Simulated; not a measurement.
**Property card for SiC**

SiC:
```xyz
8
Lattice="3.0941 0.0000 0.0000 -1.5471 2.6796 0.0000 0.0000 0.0000 10.1292" Properties=species:S:1:pos:R:3 pbc="T T T"
Si     1.5471     0.8932     9.4996
Si     0.0000     1.7864     4.4350
Si     0.0000     0.0000     6.9678
Si     0.0000     0.0000     1.9033
C      1.5471     0.8932     7.5949
C      0.0000     1.7864     2.5303
C      0.0000     0.0000     5.0691
C      0.0000     0.0000     0.0045
```

Space group P6_3mc (No. 186), 4H polytype; conventional cell a = b = 3.0941 Å, c = 10.1292 Å, α = β = 90.00°, γ = 120.00°.

Method: DFT-PBE with PAW potentials. Geometry: relaxed at this level of theory. Other levels are named where they apply.

Cell and energy:

* **Volume per atom**: 10.50 Å³
* **Density**: 3.17 g/cm³
* **Formation energy from the elements (no fitted shifts)**: -0.20 eV/atom

Electronic structure:

- Band gap = 2.22 eV (indirect)
- Valence-band maximum = at Γ
- Conduction-band minimum = at M (3 equivalent valleys)
- Smallest direct gap on the standard path = 3.34 eV
- Electron effective mass = 0.28, 0.31, 0.57 mₑ (principal values)
- Weight of the conduction-edge state by species (Voronoi cells) = Si 58 %, C 42 %
- Hole effective mass, band 1 of 2 at the edge = 3.4 along x, 1.6 along z (mₑ)
- Hole effective mass, band 2 of 2 at the edge = 0.30 along x, 1.6 along z (mₑ)
- Weight of the valence-edge state by species (Voronoi cells) = C 80 %, Si 20 %

Mechanics:

- Bulk modulus (Birch–Murnaghan fit): 213 GPa
- Pressure derivative B′: 3.9

Measured values beside these (the calculation is for a static lattice, so differences also hold thermal and zero-point effects unless the basis says static lattice):

| quantity | measured | PBE | basis and source |
|---|---|---|---|
| gap (eV) | 3.26 | 2.22 | temperature not stated; as given in Daiki Deguchi, Kazunori Sato, Hiori Kino et al., Japanese Journal of Applied Physics (2016), arXiv:1512.06930 |

The PBE relaxation kept the symmetry of its start. The references are the lowest solids computed at this level, not always the standard phases.

Potentials: the earlier of the program's two PAW sets.
